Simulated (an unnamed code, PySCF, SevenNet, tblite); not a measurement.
## Ladder of methods for the lattice parameter a of zinc-blende AlP

Reference value: 5.451 Å (measured, static lattice: zero-point anharmonic expansion removed; as tabulated in Mejia-Rodriguez and Trickey (2018), arXiv:1807.09216).

```tsv
level (code)	value (Å)	error (%)
IPEA1-xTB (tblite)	5.480	+0.53
SevenNet-0	5.504	+0.97
LDA (unnamed code)	5.434	-0.31
PBE (unnamed code)	5.508	+1.05
PBEsol (unnamed code)	5.470	+0.35
PBE-D3(BJ) (unnamed code)	5.452	+0.02
PBE-D4 (unnamed code)	5.452	+0.02
rVV10 (unnamed code)	5.516	+1.19
HSE06 (unnamed code)	5.476	+0.46
PBE0 (unnamed code)	5.473	+0.40
Hartree–Fock (PySCF)	5.537 ± 0.02	+1.58
MP2 (PySCF)	5.441 ± 0.02	-0.18
```

Leaving aside IPEA1-xTB (doubt noted below): Once the reference is moved by up to 0.10 % (a margin picked here for doubts on the reference and the settings) and values within 0.10 % count as equal, the nearest can be PBE-D3(BJ) (+0.02 %), PBE-D4 (+0.02 %) or MP2 (-0.18 %). Among them Hartree–Fock (+1.58 %) misses by most. Within 2 %: SevenNet-0, LDA, PBE, PBEsol, PBE-D3(BJ), PBE-D4, rVV10, HSE06, PBE0, Hartree–Fock, MP2.

A ± on a computed value is a rough bar: the spread of its extrapolation, a floor set from checks against published values, or a statistical error. IPEA1-xTB: this parameter set was refitted to ionisation energies, not structures. IPEA1-xTB: the run uses a supercell at the zone centre in place of a k mesh. Cutoffs and k meshes differ between the levels. The unnamed code's density-functional and Hartree–Fock values are scalar-relativistic unless marked +SOC, with PAW data made under PBE.

Machine-learned potentials (SevenNet-0) are trained on DFT data: a solid inside that data is no test of them.

Differences are worked out from the printed values.

The unnamed code is an electronic-structure program.
